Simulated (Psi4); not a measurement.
# C3H4 (cyclopropene): B3LYP/6-31G(d) (Cartesian functions)

What is the vertical ionisation energy of C3H4 (cyclopropene) at B3LYP/6-31G* (Cartesian functions)? 

Program for the calculation: Psi4 1.11.

1 further run of the same task is left out (set aside as unsound or not needed). Runs told in other sessions of the task aren't counted.

**Experimental background.**

NIST CCCBDB quotes, for the gas: dipole moment 0.45 D.

How close the calculation comes is told below.

### Step 1. The structure to begin with

C3H4: 7 atoms, total charge 0, spin state singlet. As SMILES, `C1=CC1`. Geometry: relaxed at PBE0-D4/def2-TZVP.

Bond lengths: C1–C2 1.287 Å, C1–C3 1.498 Å, C2–C3 1.498 Å, C1–H4 1.076 Å, C2–H5 1.076 Å, C3–H6 1.091 Å, C3–H7 1.091 Å. Some angles: C1–C2–C3 64.6°, C2–C1–C3 64.6°, C1–C3–C2 50.9°, C1–C2–H5 149.8°, C3–C2–H5 145.6°, C2–C1–H4 149.8°, C3–C1–H4 145.6°, C1–C3–H6 119.6°, C1–C3–H7 119.6°, C2–C3–H6 119.6°.

### Step 2. Energy and forces at B3LYP/6-31G(d) (Cartesian functions)

Contents of calc.in:

```
memory 2.2 GB

molecule geom {
  0 1
  C     -0.752090    -0.248530    -0.376670
  C      0.214970     0.558440    -0.641260
  C      0.341100    -0.196810     0.646440
  H     -1.695090    -0.691520    -0.647080
  H      0.670660     1.282600    -1.294370
  H      0.170440     0.318020     1.592540
  H      1.050010    -1.022200     0.720390
  symmetry c1
}

set basis 6-31G*
set puream false
set e_convergence 1e-09
set d_convergence 1e-08
set scf_type pk
set dft_radial_points 99
set dft_spherical_points 590

E, wfn = gradient("b3lyp", return_wfn=True)
oeprop(wfn, "QUADRUPOLE", "MAYER_INDICES", "LOWDIN_CHARGES", title="B3LYP")
```

Started as:

```bash
$ psi4 -n 1 calc.in calc.out
```

calc.out, shortened:

```text
[...]
  Running in c1 symmetry.
[...]
  Nuclear repulsion =   64.112493711741223
[...]
  Multiplicity = 1
[...]
  Nalpha       = 11
  Nbeta        = 11
[...]
    Number of basis functions: 53
[...]
   @RKS iter   1:  -116.40331455292521   -1.07426e-01   1.17436e-02 ADIIS/DIIS
[...]
   @RKS iter  10:  -116.61879711841212   -9.40759e-12   4.80051e-09 DIIS
[...]
    Orbital Energies [Eh]
    ---------------------
    Doubly Occupied:
       1A    -10.198088     2A    -10.196811     3A    -10.192486
       4A     -0.868179     5A     -0.595638     6A     -0.562012
       7A     -0.502041     8A     -0.432100     9A     -0.343313
      10A     -0.291670    11A     -0.247897
[...]
  @RKS Final Energy:  -116.61879711841212
   => Energetics <=
    Nuclear Repulsion Energy =             64.1124937117412230
    One-Electron Energy =                -282.2860167147132984
    Two-Electron Energy =                 115.8970404199202449
    DFT Exchange-Correlation Energy =     -14.3423145353602894
    Empirical Dispersion Energy =           0.0000000000000000
    VV10 Nonlocal Energy =                  0.0000000000000000
    Total Energy =                       -116.6187971184121182
[...]
  -Total Gradient:
     Atom            X                  Y                   Z
    ------   -----------------  -----------------  -----------------
       1        0.009672752368     0.005385356245     0.001471468218
       2       -0.005872657448    -0.007579142788     0.005730924691
       3       -0.002337983372     0.001350466997    -0.004426246494
       4        0.002139386834     0.001079692958     0.000497382462
       5       -0.001140865773    -0.001655334300     0.001394477028
       6       -0.000385090784    -0.000571094065    -0.003170263264
       7       -0.002075274392     0.001989900555    -0.001497235648
[...]
 Multipole Moments:
 ------------------------------------------------------------------------------------
     Multipole            Electronic (a.u.)      Nuclear  (a.u.)        Total (a.u.)
 ------------------------------------------------------------------------------------
 L = 1.  Multiply by 2.5417464519 to convert [e a0] to [Debye]
 Dipole X            :         -0.4784994            0.3856001           -0.0928994
 Dipole Y            :          0.2760869           -0.2224843            0.0536026
 Dipole Z            :         -0.9068211            0.7307669           -0.1760543
 Magnitude           :                                                    0.2061520
 L = 2.  Multiply by 1.3450342976 to convert [e a0^2] to [Debye ang]
 Quadrupole XX       :        -44.3635657           31.3615161          -13.0020497
 Quadrupole XY       :         -8.1076942            8.8432371            0.7355429
[...]
```

It took 11 s on 1 thread of Intel Xeon Platinum 8375C at 2.90GHz (Ice Lake), shared host; peak memory 0.82 GiB.

### Step 3. The doublet cation

Contents of job.dat:

```
memory 2200 mb

molecule system {
  1 2
  C     -1.42124412    -0.46965363    -0.71180314
  C      0.40623443     1.05529866    -1.21180577
  C      0.64458558    -0.37191700     1.22159456
  H     -3.20325586    -1.30678341    -1.22280398
  H      1.26736372     2.42376273    -2.44600480
  H      0.32208492     0.60097070     3.00946444
  H      1.98423133    -1.93167804     1.36133980
  units au
  symmetry c1
}

set basis 6-31G*
set reference uks
set puream false
set e_convergence 1e-09
set d_convergence 1e-08
set scf_type pk
set dft_radial_points 99
set dft_spherical_points 590
set maxiter 100

e, wfn = gradient("b3lyp", return_wfn=True)
oeprop(wfn, "WIBERG_LOWDIN_INDICES", "MULLIKEN_CHARGES", "DIPOLE", title="B3LYP")
```

Started as:

```bash
$ psi4 -n 1 job.dat job.out
```

job.out, shortened:

```text
[...]
  Running in c1 symmetry.
[...]
  Nuclear repulsion =   64.112493733963035
[...]
  Multiplicity = 2
[...]
  Nalpha       = 11
  Nbeta        = 10
[...]
    Number of basis functions: 53
[...]
   @UKS iter   1:  -116.18431296351335    1.11575e-01   7.44319e-03 DIIS/ADIIS
[...]
   @UKS iter  11:  -116.26582092149205   -2.25953e-12   9.56999e-09 DIIS
[...]
   @S^2 Observed:                7.525271053E-01
[...]
  @UKS Final Energy:  -116.26582092149205
   => Energetics <=
    Nuclear Repulsion Energy =             64.1124937339630350
    One-Electron Energy =                -275.6898217374011324
    Two-Electron Energy =                 109.3869464311088109
    DFT Exchange-Correlation Energy =     -14.0754393491627763
    Empirical Dispersion Energy =           0.0000000000000000
    VV10 Nonlocal Energy =                  0.0000000000000000
    Total Energy =                       -116.2658209214920504
  UHF NO Occupations:
  HONO-2 :    9  A 1.9997333
  HONO-1 :   10  A 1.9995565
[...]
  -Total Gradient:
     Atom            X                  Y                   Z
    ------   -----------------  -----------------  -----------------
       1        0.054213696649     0.061987110161    -0.040577598972
       2       -0.077952494276    -0.048291121488    -0.004410069888
       3        0.027345665938    -0.015776841409     0.051827709410
       4        0.006023605888     0.002111080764     0.002839710405
       5       -0.001886406854    -0.004497710946     0.005000332178
       6        0.000087094030    -0.003804971276    -0.011268198424
       7       -0.007830888820     0.008272296843    -0.003411368005
[...]
 Multipole Moments:
 ------------------------------------------------------------------------------------
     Multipole            Electronic (a.u.)      Nuclear  (a.u.)        Total (a.u.)
 ------------------------------------------------------------------------------------
 L = 1.  Multiply by 2.5417464519 to convert [e a0] to [Debye]
 Dipole X            :         -0.4437793            0.3856001           -0.0581792
 Dipole Y            :          0.2560513           -0.2224843            0.0335670
 Dipole Z            :         -0.8410282            0.7307669           -0.1102613
 Magnitude           :                                                    0.1291089
[...]
```

Run time: 17 s. Hardware: 1 thread of Intel Xeon Platinum 8375C at 2.90GHz (Ice Lake), shared host; peak memory 0.82 GiB.

### Step 4. Results

Level: B3LYP/6-31G* (Cartesian functions).

| quantity | value |
| --- | --- |
| singlet C3H4: total energy | -116.61880 Eh |
| singlet C3H4: dipole moment | 0.52 D |
| singlet C3H4: HOMO energy | -6.75 eV |
| singlet C3H4: LUMO energy | 0.51 eV |
| singlet C3H4: HOMO–LUMO gap | 7.26 eV |
| singlet C3H4: largest force on an atom | 0.574 eV/Å |
| doublet cation: total energy | -116.26582 Eh |
| doublet cation: HOMO energy (highest over α and β) | -15.56 eV |
| doublet cation: LUMO energy (lowest over α and β) | -12.46 eV |
| doublet cation: ⟨S²⟩ | 0.753 |
| doublet cation: largest force on an atom | 4.721 eV/Å |
| vertical ionisation energy (to the doublet cation) | 9.605 eV |

**Reading.** Removing an electron at fixed nuclei costs 9.60 eV (927 kJ/mol). The largest force (singlet C3H4) is 0.57 eV/Å: the shape isn't a stationary point for this species at this level. The negative HOMO energy of the first species, 6.75 eV, lies 2.86 eV below that difference. At B3LYP/6-31G*: The measured dipole moment is 0.45 D (NIST CCCBDB); the computed value is 0.07 D (16 %) too high.
